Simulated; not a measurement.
# LiMgH (singlet): RKS PBE0, RPA-PBE over a scan of the distance Li1–Mg2, cc-pVTZ

How well do these functionals follow the top wave-function level for LiMgH (singlet) over a scan of the distance Li1–Mg2?

Method: cc-pVTZ, all electrons in the functionals, frozen cores in the correlation of double hybrids and RPA; program: unnamed code, Gaussian basis.

To be run: RKS PBE0, RPA-PBE, at 2.273 Å; 2.561 Å; 2.790 Å; 3.073 Å; 3.489 Å; 3.783 Å; 4.361 Å; 5.118 Å; 6.039 Å; 7.602 Å; 9.610 Å (not every functional at every point).

39 further runs of the same task are left out: 22 for a known fault of the program, 9 that didn't finish, 8 set aside as unsound or not needed. Runs told in other sessions of the task aren't counted.

## 1. The system

The geometry derives from a PBE0/def2-TZVP stationary point (not a proven minimum). One bond is set to the value named and the two fragments are kept rigid.

3 atoms, charge 0, spin multiplicity 1.

Atoms are counted from 1 here; the program's logs count them from 0.

Bond lengths: Mg2–H3 1.746 Å.

No dispersion term is added.

The geometry shown and the zero of energy belong to the point 2.790 Å. The yardstick, FCI, and other wave-function levels (R restricted, U unrestricted, valence and pair active spaces) come from earlier runs.

## 2. RKS PBE0, 2.273 Å

in.yaml reads:

```yaml
crystal:
  periodic: [false, false, false]
  atoms:
    - {symbol: Li, position_ang: [0.000000, 0.000000, 2.097433]}
    - {symbol: Mg, position_ang: [0.000000, 0.000000, -0.175567]}
    - {symbol: H, position_ang: [0.000000, 0.000000, -1.921867]}
basis:
  gaussian: {orbitals: cc-pVTZ}
hamiltonian: {xc: {name: PBE0}}
```

Command:

```sh
$ dft run in.yaml --threads 1 --pin off --events-out ev --progress --plain --max-ram 2393MiB
```

The log of the run:

```text
Functional definition: PBE0
  name "PBE0"
  cite "Adamo & Barone, J. Chem. Phys. 110, 6158 (1999) doi:10.1063/1.478522"
  cite "Perdew, Burke & Ernzerhof, Phys. Rev. Lett. 77, 3865 (1996) doi:10.1103/PhysRevLett.77.3865"
  parent pbe
  parameter a = 0.25
  parameter kappa = 0.804
  parameter beta = 0.06672455060314922
  exchange = (1 - a)*pbe_x(kappa = kappa, mu = beta*pi^2/3) + a*exact_x
  correlation = pbe_c(beta = beta)
476 factors; their error is unknown
mean field evaluation 1: about -5659.6805 eV, gradient 1.1e1 eV
mean field evaluation 2: about -5660.1313 eV, gradient 6.2e0 eV
mean field evaluation 4: about -5660.4158 eV, gradient 7.9e-2 eV
mean field evaluation 8: about -5660.4998 eV, gradient 1.2e-3 eV
mean field -5660.49979166 eV, -208.0195305190 hartree, gradient 3.9e-5 eV, S^2 0.000000; 0 other end points of the search recorded, 0 dependent functions left out
reference -5660.49982707 eV, -208.0195318203 hartree; 8, 8 occupied and 70, 70 virtual orbitals, 476 factors
Total energy: -5660.49982707 eV, -208.0195318203 hartree
```

Wall time 1.1 s (1 thread of Arm Neoverse V2, shared host).

## 3. RKS PBE0, 2.561 Å

in.yaml reads:

```yaml
crystal:
  periodic: [false, false, false]
  atoms:
    - {symbol: Li, position_ang: [0.000000, 0.000000, -2.289433]}
    - {symbol: Mg, position_ang: [0.000000, 0.000000, 0.271567]}
    - {symbol: H, position_ang: [0.000000, 0.000000, 2.017867]}
basis:
  gaussian: {orbitals: cc-pVTZ}
hamiltonian: {xc: {name: PBE0}}
```

Launched as before.

The log of the run:

```text
Functional definition: PBE0
  name "PBE0"
  cite "Adamo & Barone, J. Chem. Phys. 110, 6158 (1999) doi:10.1063/1.478522"
  cite "Perdew, Burke & Ernzerhof, Phys. Rev. Lett. 77, 3865 (1996) doi:10.1103/PhysRevLett.77.3865"
  parent pbe
  parameter a = 0.25
  parameter kappa = 0.804
  parameter beta = 0.06672455060314922
  exchange = (1 - a)*pbe_x(kappa = kappa, mu = beta*pi^2/3) + a*exact_x
  correlation = pbe_c(beta = beta)
476 factors; their error is unknown
mean field evaluation 1: about -5660.0719 eV, gradient 1.1e1 eV
mean field evaluation 2: about -5660.4968 eV, gradient 6.4e0 eV
mean field evaluation 4: about -5660.8068 eV, gradient 8.6e-2 eV
mean field evaluation 8: about -5660.8906 eV, gradient 1.2e-3 eV
mean field -5660.89061231 eV, -208.0338929130 hartree, gradient 4.4e-5 eV, S^2 0.000000; 0 other end points of the search recorded, 0 dependent functions left out
reference -5660.89064800 eV, -208.0338942245 hartree; 8, 8 occupied and 70, 70 virtual orbitals, 476 factors
Total energy: -5660.89064800 eV, -208.0338942245 hartree
```

It took 0.87 s on 1 thread of Arm Neoverse V2, shared host.

## 4. RKS PBE0, 2.790 Å

in.yaml reads:

```yaml
crystal:
  periodic: [false, false, false]
  atoms:
    - {symbol: Li, position_ang: [0.000000, 0.000000, 2.442033]}
    - {symbol: Mg, position_ang: [0.000000, 0.000000, -0.347867]}
    - {symbol: H, position_ang: [0.000000, 0.000000, -2.094167]}
basis:
  gaussian: {orbitals: cc-pVTZ}
hamiltonian: {xc: {name: PBE0}}
```

The command is unchanged.

The log of the run:

```text
Functional definition: PBE0
  name "PBE0"
  cite "Adamo & Barone, J. Chem. Phys. 110, 6158 (1999) doi:10.1063/1.478522"
  cite "Perdew, Burke & Ernzerhof, Phys. Rev. Lett. 77, 3865 (1996) doi:10.1103/PhysRevLett.77.3865"
  parent pbe
  parameter a = 0.25
  parameter kappa = 0.804
  parameter beta = 0.06672455060314922
  exchange = (1 - a)*pbe_x(kappa = kappa, mu = beta*pi^2/3) + a*exact_x
  correlation = pbe_c(beta = beta)
476 factors; their error is unknown
mean field evaluation 1: about -5660.1256 eV, gradient 1.1e1 eV
mean field evaluation 2: about -5660.5133 eV, gradient 6.8e0 eV
mean field evaluation 4: about -5660.8765 eV, gradient 1.1e-1 eV
mean field evaluation 8: about -5660.9604 eV, gradient 1.4e-2 eV
mean field -5660.96040659 eV, -208.0364578055 hartree, gradient 3.4e-5 eV, S^2 0.000000; 0 other end points of the search recorded, 0 dependent functions left out
reference -5660.96044231 eV, -208.0364591182 hartree; 8, 8 occupied and 70, 70 virtual orbitals, 476 factors
Total energy: -5660.96044231 eV, -208.0364591182 hartree
```

It took 0.99 s on 1 thread of Arm Neoverse V2, shared host.

## 5. RKS PBE0, 3.489 Å

in.yaml reads:

```yaml
crystal:
  periodic: [false, false, false]
  atoms:
    - {symbol: Li, position_ang: [0.000000, 0.000000, 2.908100]}
    - {symbol: Mg, position_ang: [0.000000, 0.000000, -0.580900]}
    - {symbol: H, position_ang: [0.000000, 0.000000, -2.327200]}
basis:
  gaussian: {orbitals: cc-pVTZ}
hamiltonian: {xc: {name: PBE0}}
```

Launched as before.

The log of the run:

```text
Functional definition: PBE0
  name "PBE0"
  cite "Adamo & Barone, J. Chem. Phys. 110, 6158 (1999) doi:10.1063/1.478522"
  cite "Perdew, Burke & Ernzerhof, Phys. Rev. Lett. 77, 3865 (1996) doi:10.1103/PhysRevLett.77.3865"
  parent pbe
  parameter a = 0.25
  parameter kappa = 0.804
  parameter beta = 0.06672455060314922
  exchange = (1 - a)*pbe_x(kappa = kappa, mu = beta*pi^2/3) + a*exact_x
  correlation = pbe_c(beta = beta)
476 factors; their error is unknown
mean field evaluation 1: about -5659.6293 eV, gradient 1.1e1 eV
mean field evaluation 2: about -5659.6085 eV, gradient 9.8e0 eV
mean field evaluation 4: about -5660.5243 eV, gradient 5.5e-1 eV
mean field evaluation 8: about -5660.6098 eV, gradient 5.7e-3 eV
mean field -5660.60976747 eV, -208.0235720553 hartree, gradient 4.8e-5 eV, S^2 0.000000; 0 other end points of the search recorded, 0 dependent functions left out
reference -5660.60980329 eV, -208.0235733718 hartree; 8, 8 occupied and 70, 70 virtual orbitals, 476 factors
Total energy: -5660.60980329 eV, -208.0235733718 hartree
```

Wall time 1.1 s (1 thread of Arm Neoverse V2, shared host).

From 2.790 Å: +33.8 kJ/mol.

## 6. RKS PBE0, 3.783 Å

in.yaml reads:

```yaml
crystal:
  periodic: [false, false, false]
  atoms:
    - {symbol: Li, position_ang: [0.000000, 0.000000, 3.104100]}
    - {symbol: Mg, position_ang: [0.000000, 0.000000, -0.678900]}
    - {symbol: H, position_ang: [0.000000, 0.000000, -2.425200]}
basis:
  gaussian: {orbitals: cc-pVTZ}
hamiltonian: {xc: {name: PBE0}}
```

Same command.

The log of the run:

```text
Functional definition: PBE0
  name "PBE0"
  cite "Adamo & Barone, J. Chem. Phys. 110, 6158 (1999) doi:10.1063/1.478522"
  cite "Perdew, Burke & Ernzerhof, Phys. Rev. Lett. 77, 3865 (1996) doi:10.1103/PhysRevLett.77.3865"
  parent pbe
  parameter a = 0.25
  parameter kappa = 0.804
  parameter beta = 0.06672455060314922
  exchange = (1 - a)*pbe_x(kappa = kappa, mu = beta*pi^2/3) + a*exact_x
  correlation = pbe_c(beta = beta)
476 factors; their error is unknown
mean field evaluation 1: about -5659.2791 eV, gradient 1.2e1 eV
mean field evaluation 2: about -5658.6587 eV, gradient 1.3e1 eV
mean field evaluation 4: about -5660.2859 eV, gradient 9.5e-1 eV
mean field evaluation 8: about -5660.3765 eV, gradient 5.1e-3 eV
mean field -5660.37647100 eV, -208.0149985682 hartree, gradient 3.9e-5 eV, S^2 0.000000; 0 other end points of the search recorded, 0 dependent functions left out
reference -5660.37650686 eV, -208.0149998861 hartree; 8, 8 occupied and 70, 70 virtual orbitals, 476 factors
Total energy: -5660.37650686 eV, -208.0149998861 hartree
```

Run time: 0.96 s. Hardware: 1 thread of Arm Neoverse V2, shared host.

From 2.790 Å: +56.3 kJ/mol.

## 7. RKS PBE0, 4.361 Å

in.yaml reads:

```yaml
crystal:
  periodic: [false, false, false]
  atoms:
    - {symbol: Li, position_ang: [0.000000, 0.000000, 3.489433]}
    - {symbol: Mg, position_ang: [0.000000, 0.000000, -0.871567]}
    - {symbol: H, position_ang: [0.000000, 0.000000, -2.617867]}
basis:
  gaussian: {orbitals: cc-pVTZ}
hamiltonian: {xc: {name: PBE0}}
```

The command is unchanged.

The log of the run:

```text
Functional definition: PBE0
  name "PBE0"
  cite "Adamo & Barone, J. Chem. Phys. 110, 6158 (1999) doi:10.1063/1.478522"
  cite "Perdew, Burke & Ernzerhof, Phys. Rev. Lett. 77, 3865 (1996) doi:10.1103/PhysRevLett.77.3865"
  parent pbe
  parameter a = 0.25
  parameter kappa = 0.804
  parameter beta = 0.06672455060314922
  exchange = (1 - a)*pbe_x(kappa = kappa, mu = beta*pi^2/3) + a*exact_x
  correlation = pbe_c(beta = beta)
476 factors; their error is unknown
mean field evaluation 1: about -5658.4710 eV, gradient 1.3e1 eV
mean field evaluation 2: about -5654.8350 eV, gradient 2.0e1 eV
mean field evaluation 4: about -5659.7753 eV, gradient 2.3e0 eV
mean field evaluation 8: about -5659.9276 eV, gradient 5.4e-2 eV
mean field -5659.92769084 eV, -207.9985062015 hartree, gradient 5.0e-5 eV, S^2 0.000000; 0 other end points of the search recorded, 0 dependent functions left out
reference -5659.92772666 eV, -207.9985075180 hartree; 8, 8 occupied and 70, 70 virtual orbitals, 476 factors
Total energy: -5659.92772666 eV, -207.9985075180 hartree
```

It took 0.87 s on 1 thread of Arm Neoverse V2, shared host.

From 2.790 Å: +99.6 kJ/mol.

## 8. RKS PBE0, 5.118 Å

in.yaml reads:

```yaml
crystal:
  periodic: [false, false, false]
  atoms:
    - {symbol: Li, position_ang: [0.000000, 0.000000, 3.994100]}
    - {symbol: Mg, position_ang: [0.000000, 0.000000, -1.123900]}
    - {symbol: H, position_ang: [0.000000, 0.000000, -2.870200]}
basis:
  gaussian: {orbitals: cc-pVTZ}
hamiltonian: {xc: {name: PBE0}}
```

Launched as before.

The log of the run:

```text
Functional definition: PBE0
  name "PBE0"
  cite "Adamo & Barone, J. Chem. Phys. 110, 6158 (1999) doi:10.1063/1.478522"
  cite "Perdew, Burke & Ernzerhof, Phys. Rev. Lett. 77, 3865 (1996) doi:10.1103/PhysRevLett.77.3865"
  parent pbe
  parameter a = 0.25
  parameter kappa = 0.804
  parameter beta = 0.06672455060314922
  exchange = (1 - a)*pbe_x(kappa = kappa, mu = beta*pi^2/3) + a*exact_x
  correlation = pbe_c(beta = beta)
476 factors; their error is unknown
mean field evaluation 1: about -5657.2754 eV, gradient 1.4e1 eV
mean field evaluation 2: about -5649.0519 eV, gradient 2.7e1 eV
mean field evaluation 4: about -5659.3614 eV, gradient 7.7e-1 eV
mean field evaluation 8: about -5659.4505 eV, gradient 8.2e-2 eV
mean field -5659.45059416 eV, -207.9809732220 hartree, gradient 1.1e-5 eV, S^2 0.000000; 0 other end points of the search recorded, 0 dependent functions left out
reference -5659.45063021 eV, -207.9809745467 hartree; 8, 8 occupied and 70, 70 virtual orbitals, 476 factors
Total energy: -5659.45063021 eV, -207.9809745467 hartree
```

Run time: 0.93 s. Hardware: 1 thread of Arm Neoverse V2, shared host.

From 2.790 Å: +145.7 kJ/mol.

## 9. RKS PBE0, 6.039 Å

in.yaml reads:

```yaml
crystal:
  periodic: [false, false, false]
  atoms:
    - {symbol: Li, position_ang: [0.000000, 0.000000, 4.608100]}
    - {symbol: Mg, position_ang: [0.000000, 0.000000, -1.430900]}
    - {symbol: H, position_ang: [0.000000, 0.000000, -3.177200]}
basis:
  gaussian: {orbitals: cc-pVTZ}
hamiltonian: {xc: {name: PBE0}}
```

Launched as before.

The log of the run:

```text
Functional definition: PBE0
  name "PBE0"
  cite "Adamo & Barone, J. Chem. Phys. 110, 6158 (1999) doi:10.1063/1.478522"
  cite "Perdew, Burke & Ernzerhof, Phys. Rev. Lett. 77, 3865 (1996) doi:10.1103/PhysRevLett.77.3865"
  parent pbe
  parameter a = 0.25
  parameter kappa = 0.804
  parameter beta = 0.06672455060314922
  exchange = (1 - a)*pbe_x(kappa = kappa, mu = beta*pi^2/3) + a*exact_x
  correlation = pbe_c(beta = beta)
476 factors; their error is unknown
mean field evaluation 1: about -5656.0545 eV, gradient 1.4e1 eV
mean field evaluation 2: about -5640.2599 eV, gradient 4.0e1 eV
mean field evaluation 4: about -5657.1496 eV, gradient 7.5e0 eV
mean field evaluation 8: about -5657.9345 eV, gradient 7.7e0 eV
mean field evaluation 16: about -5659.0594 eV, gradient 8.0e-5 eV
mean field -5659.05942535 eV, -207.9665980335 hartree, gradient 8.0e-5 eV, S^2 0.000000; 2 other end points of the search recorded, 0 dependent functions left out
reference -5659.05946217 eV, -207.9665993866 hartree; 8, 8 occupied and 70, 70 virtual orbitals, 476 factors
Total energy: -5659.05946217 eV, -207.9665993866 hartree
```

Wall time 2.5 s (1 thread of Arm Neoverse V2, shared host).

From 2.790 Å: +183.4 kJ/mol.

## 10. RKS PBE0, 7.602 Å

in.yaml reads:

```yaml
crystal:
  periodic: [false, false, false]
  atoms:
    - {symbol: Li, position_ang: [0.000000, 0.000000, 5.650100]}
    - {symbol: Mg, position_ang: [0.000000, 0.000000, -1.951900]}
    - {symbol: H, position_ang: [0.000000, 0.000000, -3.698200]}
basis:
  gaussian: {orbitals: cc-pVTZ}
hamiltonian: {xc: {name: PBE0}}
```

Launched as before.

The log of the run:

```text
Functional definition: PBE0
  name "PBE0"
  cite "Adamo & Barone, J. Chem. Phys. 110, 6158 (1999) doi:10.1063/1.478522"
  cite "Perdew, Burke & Ernzerhof, Phys. Rev. Lett. 77, 3865 (1996) doi:10.1103/PhysRevLett.77.3865"
  parent pbe
  parameter a = 0.25
  parameter kappa = 0.804
  parameter beta = 0.06672455060314922
  exchange = (1 - a)*pbe_x(kappa = kappa, mu = beta*pi^2/3) + a*exact_x
  correlation = pbe_c(beta = beta)
476 factors; their error is unknown
mean field evaluation 1: about -5655.1440 eV, gradient 1.4e1 eV
mean field evaluation 2: about -5596.2600 eV, gradient 3.2e1 eV
mean field evaluation 4: about -5654.4564 eV, gradient 1.0e1 eV
mean field evaluation 8: about -5658.3973 eV, gradient 4.0e0 eV
mean field evaluation 16: about -5658.2257 eV, gradient 4.6e0 eV
mean field -5658.72848515 eV, -207.9544362052 hartree, gradient 5.1e-6 eV, S^2 0.000000; 2 other end points of the search recorded, 0 dependent functions left out
reference -5658.72852388 eV, -207.9544376286 hartree; 8, 8 occupied and 70, 70 virtual orbitals, 476 factors
Total energy: -5658.72852388 eV, -207.9544376286 hartree
```

Wall time 1.8 s (1 thread of Arm Neoverse V2, shared host).

From 2.790 Å: +215.3 kJ/mol.

## 11. RKS PBE0, 9.610 Å

in.yaml reads:

```yaml
crystal:
  periodic: [false, false, false]
  atoms:
    - {symbol: Li, position_ang: [0.000000, 0.000000, 6.988767]}
    - {symbol: Mg, position_ang: [0.000000, 0.000000, -2.621233]}
    - {symbol: H, position_ang: [0.000000, 0.000000, -4.367533]}
basis:
  gaussian: {orbitals: cc-pVTZ}
hamiltonian: {xc: {name: PBE0}}
```

The command is unchanged.

The log of the run:

```text
Functional definition: PBE0
  name "PBE0"
  cite "Adamo & Barone, J. Chem. Phys. 110, 6158 (1999) doi:10.1063/1.478522"
  cite "Perdew, Burke & Ernzerhof, Phys. Rev. Lett. 77, 3865 (1996) doi:10.1103/PhysRevLett.77.3865"
  parent pbe
  parameter a = 0.25
  parameter kappa = 0.804
  parameter beta = 0.06672455060314922
  exchange = (1 - a)*pbe_x(kappa = kappa, mu = beta*pi^2/3) + a*exact_x
  correlation = pbe_c(beta = beta)
476 factors; their error is unknown
mean field evaluation 1: about -5654.7092 eV, gradient 1.4e1 eV
mean field evaluation 2: about -5592.5611 eV, gradient 3.2e1 eV
mean field evaluation 4: about -5655.4071 eV, gradient 8.2e0 eV
mean field evaluation 8: about -5653.3019 eV, gradient 9.2e0 eV
mean field evaluation 16: about -5658.5833 eV, gradient 1.5e-1 eV
mean field -5658.58332821 eV, -207.9491017862 hartree, gradient 3.4e-6 eV, S^2 0.000000; 2 other end points of the search recorded, 0 dependent functions left out
reference -5658.58336979 eV, -207.9491033142 hartree; 8, 8 occupied and 70, 70 virtual orbitals, 476 factors
Total energy: -5658.58336979 eV, -207.9491033142 hartree
```

It took 1.8 s on 1 thread of Arm Neoverse V2, shared host.

From 2.790 Å: +229.4 kJ/mol.

## 12. RPA-PBE, 2.273 Å

in.yaml reads:

```yaml
crystal:
  periodic: [false, false, false]
  atoms:
    - {symbol: Li, position_ang: [0.000000, 0.000000, 2.097433]}
    - {symbol: Mg, position_ang: [0.000000, 0.000000, -0.175567]}
    - {symbol: H, position_ang: [0.000000, 0.000000, -1.921867]}
basis:
  gaussian: {orbitals: cc-pVTZ}
magnetization: {spin_polarized: true, initial_magnetization: 0}
hamiltonian: {xc: {name: PBE}}
correlation: {method: rpa, electrons: outside_noble_gas}
```

Launched as before.

The log of the run (excerpt; [...] marks lines left out):

```text
Functional definition: PBE
  name "PBE"
  cite "Perdew, Burke & Ernzerhof, Phys. Rev. Lett. 77, 3865 (1996) doi:10.1103/PhysRevLett.77.3865"
  parent pbe
[...]
435 factors; integrals over basis functions are off by at most 1.9e-3 eV
[...]
mean field -5659.83039335 eV, -207.9949305848 hartree, gradient 2.6e-6 eV, S^2 0.000000; 4 other end points of the search recorded, 0 dependent functions left out
6 core orbitals not correlated: weight in the atoms' cores, before any rotation towards them, 1.000 or more for the frozen orbitals, at most 0.000 for the correlated occupied ones
reference -5648.62619841 eV, -207.5831840150 hartree; 2, 2 occupied and 70, 70 virtual orbitals, 435 factors
Total energy: -5652.52764055 eV, -207.7265593695 hartree
```

Wall time 3.6 s (1 thread of Arm Neoverse V2, shared host).

From the report: ⟨S²⟩ of the determinant 0.000 (pure singlet: 0.00).

## 13. RPA-PBE, 2.561 Å

in.yaml reads:

```yaml
crystal:
  periodic: [false, false, false]
  atoms:
    - {symbol: Li, position_ang: [0.000000, 0.000000, -2.289433]}
    - {symbol: Mg, position_ang: [0.000000, 0.000000, 0.271567]}
    - {symbol: H, position_ang: [0.000000, 0.000000, 2.017867]}
basis:
  gaussian: {orbitals: cc-pVTZ}
magnetization: {spin_polarized: true, initial_magnetization: 0}
hamiltonian: {xc: {name: PBE}}
correlation: {method: rpa, electrons: outside_noble_gas}
```

The command is unchanged.

The log of the run (excerpt; [...] marks lines left out):

```text
Functional definition: PBE
  name "PBE"
  cite "Perdew, Burke & Ernzerhof, Phys. Rev. Lett. 77, 3865 (1996) doi:10.1103/PhysRevLett.77.3865"
  parent pbe
[...]
435 factors; integrals over basis functions are off by at most 1.3e-3 eV
[...]
mean field -5660.20907230 eV, -208.0088467794 hartree, gradient 3.0e-6 eV, S^2 0.000000; 4 other end points of the search recorded, 0 dependent functions left out
6 core orbitals not correlated: weight in the atoms' cores, before any rotation towards them, 1.000 or more for the frozen orbitals, at most 0.000 for the correlated occupied ones
reference -5649.08210401 eV, -207.5999382371 hartree; 2, 2 occupied and 70, 70 virtual orbitals, 435 factors
Total energy: -5652.90933274 eV, -207.7405862988 hartree
```

Wall time 3.7 s (1 thread of Arm Neoverse V2, shared host).

From the report: ⟨S²⟩ of the determinant 0.000 (pure singlet: 0.00).

## 14. RPA-PBE, 2.790 Å

in.yaml reads:

```yaml
crystal:
  periodic: [false, false, false]
  atoms:
    - {symbol: Li, position_ang: [0.000000, 0.000000, 2.442033]}
    - {symbol: Mg, position_ang: [0.000000, 0.000000, -0.347867]}
    - {symbol: H, position_ang: [0.000000, 0.000000, -2.094167]}
basis:
  gaussian: {orbitals: cc-pVTZ}
magnetization: {spin_polarized: true, initial_magnetization: 0}
hamiltonian: {xc: {name: PBE}}
correlation: {method: rpa, electrons: outside_noble_gas}
```

Launched as before.

The log of the run (excerpt; [...] marks lines left out):

```text
Functional definition: PBE
  name "PBE"
  cite "Perdew, Burke & Ernzerhof, Phys. Rev. Lett. 77, 3865 (1996) doi:10.1103/PhysRevLett.77.3865"
  parent pbe
[...]
433 factors; integrals over basis functions are off by at most 1.9e-3 eV
[...]
mean field -5660.27762779 eV, -208.0113661472 hartree, gradient 3.9e-6 eV, S^2 0.000000; 4 other end points of the search recorded, 0 dependent functions left out
6 core orbitals not correlated: weight in the atoms' cores, before any rotation towards them, 1.000 or more for the frozen orbitals, at most 0.000 for the correlated occupied ones
reference -5649.17904754 eV, -207.6035008461 hartree; 2, 2 occupied and 70, 70 virtual orbitals, 433 factors
Total energy: -5652.97519869 eV, -207.7430068277 hartree
```

Wall time 3.5 s (1 thread of Arm Neoverse V2, shared host).

From the report: ⟨S²⟩ of the determinant 0.000 (pure singlet: 0.00).

## 15. RPA-PBE, 3.073 Å

in.yaml reads:

```yaml
crystal:
  periodic: [false, false, false]
  atoms:
    - {symbol: Li, position_ang: [0.000000, 0.000000, 2.630767]}
    - {symbol: Mg, position_ang: [0.000000, 0.000000, -0.442233]}
    - {symbol: H, position_ang: [0.000000, 0.000000, -2.188533]}
basis:
  gaussian: {orbitals: cc-pVTZ}
hamiltonian: {xc: {name: PBE}}
correlation: {method: rpa, electrons: outside_noble_gas}
```

Launched as before.

The log of the run (excerpt; [...] marks lines left out):

```text
Functional definition: PBE
  name "PBE"
  cite "Perdew, Burke & Ernzerhof, Phys. Rev. Lett. 77, 3865 (1996) doi:10.1103/PhysRevLett.77.3865"
  parent pbe
[...]
437 factors; integrals over basis functions are off by at most 1.1e-3 eV
[...]
mean field -5660.20588564 eV, -208.0087296720 hartree, gradient 8.3e-6 eV, S^2 0.000000; 0 other end points of the search recorded, 0 dependent functions left out
6 core orbitals not correlated: weight in the atoms' cores, before any rotation towards them, 1.000 or more for the frozen orbitals, at most 0.000 for the correlated occupied ones
reference -5649.11097233 eV, -207.6009991282 hartree; 2, 2 occupied and 70, 70 virtual orbitals, 437 factors
Total energy: -5652.89671513 eV, -207.7401226102 hartree
```

It took 1.6 s on 1 thread of Arm Neoverse V2, shared host.

From 2.790 Å: +7.6 kJ/mol.

(Part 1 of 2 ends here.)
